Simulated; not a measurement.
SnS2 (CdI2 type, P-3m1), PBE+D3(BJ) (plane waves, PAW), all energies at zero smearing, with the estimated change up to a 700 eV cutoff added, with one set of potentials and settings (totals compare only within such a set). Cell of 3 atoms (1 Sn, 2 S): -7830.403 eV.

```csv
element,reference phase,E (eV/atom)
Sn,"I4_1/amd, 2 atoms in the cell",-6024.5534
S,"Fddd, 32 atoms in the cell",-902.2562
```

Formation energy per atom, worked out: (-7830.403 − 1×(-6024.5534) − 2×(-902.2562))/3 = -0.446 eV/atom (-43 kJ per mol of atoms), at 0 K, without zero-point energy or fitted corrections.

Measured, for comparison: ΔH_f (eV/atom) -0.53 [room temperature; 298 K; as given in Yubo Zhang, Daniil A. Kitchaev, Julia Yang et al., npj Computational Materials (2018), doi:10.1038/s41524-018-0065-z] against -0.45. The calculation is for a static lattice.

Symmetry was held in the PBE+D3(BJ) relaxation; of distortions, only those at the zone centre were tested. The references are the lowest solids computed at this level, not always the standard phases. Spin–orbit coupling is left out wherever it is not named.

Potentials: the later of the program's two PAW sets.
